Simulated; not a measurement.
Ge:
```xyz
2
Lattice="0.0000 2.8110 2.8110 2.8110 0.0000 2.8110 2.8110 2.8110 0.0000" Properties=species:S:1:pos:R:3 pbc="T T T"
Ge     2.8110     2.8110     2.8110
Ge     4.2165     4.2165     4.2165
```

Relaxed with LDA. Special points in fractions of this cell's reciprocal vectors: Γ (0.000, 0.000, 0.000); X (0.500, 0.000, 0.500); U (0.625, 0.250, 0.625); K (0.375, 0.375, 0.750); L (0.500, 0.500, 0.500); W (0.500, 0.250, 0.750).

Task: List the band energies nearest the Fermi level at these points for plane-wave PAW LDA.

Result: In eV from the Fermi level; about four levels below and three above (degenerate sets whole), none deeper than 8.9 eV; points with the same levels are listed once.

| k | below | above |
|---|---|---|
| Γ | -0.04 -0.02 -0.02 -0.02 | 2.52 2.52 2.52 |
| X | -3.16 -3.16 | 0.62 0.62 9.54 9.54 |
| U | -8.43 -4.47 -2.71 | 1.04 4.03 7.19 |
| L | -7.75 -1.45 -1.45 | 0.08 3.71 3.71 |
| W | -4.03 -4.03 | 4.30 4.30 4.64 4.64 |

Space group Fd-3m (diamond). The LDA relaxation kept the symmetry of its start. The measured gap is 0.79 eV (static lattice; measured zero-point renormalisation of 52 meV added back; as given in Anna Miglio, Véronique Brousseau-Couture, Emile Godbout et al., npj Computational Materials (2020), arXiv:2011.12765), which this level misses. The Fermi level of a semimetal is unsure by some 0.05 eV on such meshes. Spin–orbit coupling is left out wherever it is not named.

Potentials: the later of the program's two PAW sets.
